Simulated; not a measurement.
# Tetradymite Bi2Se3: properties by level of theory

Reference values: lattice constant a 4.143 Å (measured, temperature not stated, not corrected to a static lattice; as tabulated in Luo et al. (2012), arXiv:1308.1523); lattice parameter c 28.636 Å (measured, temperature not stated, no zero-point or thermal correction; as tabulated in Luo et al. (2012), arXiv:1308.1523); band gap 0.3 eV (measured, temperature not stated, no zero-point or thermal correction; as tabulated in Park and Ryu (2016), arXiv:1610.06451).

| level (code) | equilibrium lattice constant a (Å) | lattice parameter c (Å) | bulk modulus (GPa) | cohesive energy (eV/atom) | band gap (eV) |
|---|---|---|---|---|---|
| RPBE | 4.233 | 36.180 | ? | ? | 0.29 |
| PBE-D4 | 4.143 | ? | ? | ? | 0.16 |
| PBEsol-D3(BJ) | 4.081 | ? | ? | 3.73 | ? |
| rVV10 | 4.232 | 28.985 | ? | ? | 0.12 |
| r²SCAN-D4 | ? | 29.492 | 27.0 | 3.00 | 0.68 |

Q: Some entries are withheld; supply them.

A: 
- RPBE, bulk modulus (GPa): 1.76
- RPBE, cohesive energy (eV/atom): 2.58
- PBE-D4, lattice parameter c (Å): 28.426
- PBE-D4, bulk modulus (GPa): 37.1
- PBE-D4, cohesive energy (eV/atom): 3.40
- PBEsol-D3(BJ), lattice parameter c (Å): 27.676
- PBEsol-D3(BJ), bulk modulus (GPa): 49.9
- PBEsol-D3(BJ), band gap (eV): 0.03
- rVV10, bulk modulus (GPa): 36.1
- rVV10, cohesive energy (eV/atom): 3.38
- r²SCAN-D4, equilibrium lattice constant a (Å): 4.149

Differences from the reference values (errors of the level alone only where the reference is corrected to a static lattice):

| level | lattice constant a (%) | lattice parameter c (%) |
|---|---|---|
| RPBE | +2.17 | +26 |
| PBE-D4 | 0.00 | -0.73 |
| PBEsol-D3(BJ) | -1.50 | -3.35 |
| rVV10 | +2.15 | +1.22 |
| r²SCAN-D4 | +0.14 | +2.99 |

Nearest: lattice constant a, not ranked (reference at room or unstated temperature); lattice parameter c, not ranked (reference at room or unstated temperature).

Computed values are for a static lattice. Spin–orbit coupling is included only where a level's name says +SOC; with heavier elements it mostly lowers gaps and can invert bands.  Band gaps are at the level's own equilibrium cell, but RPBE's is at the measured cell; RPBE's lattice constants and bulk modulus belong to its own relaxed cell. Cutoffs differ between the levels. The program's density-functional and Hartree–Fock values are scalar-relativistic unless marked +SOC, with PAW data made under PBE.

Caveats: RPBE barely binds the layers, so its relaxed c lies 26 % above the measured one, in a shallow minimum; the cell comes from a level without a dispersion term, which matters for the spacing of layers, chains or molecules (RPBE). The program's density-functional and Hartree–Fock values are scalar-relativistic unless marked +SOC, with PAW data made under PBE.

Differences are worked out from the printed values.

Free atoms are spin-polarised, in the lowest state found; at levels without +SOC their spin–orbit coupling is left out.

The computed numbers hold no vibrational or temperature effects.
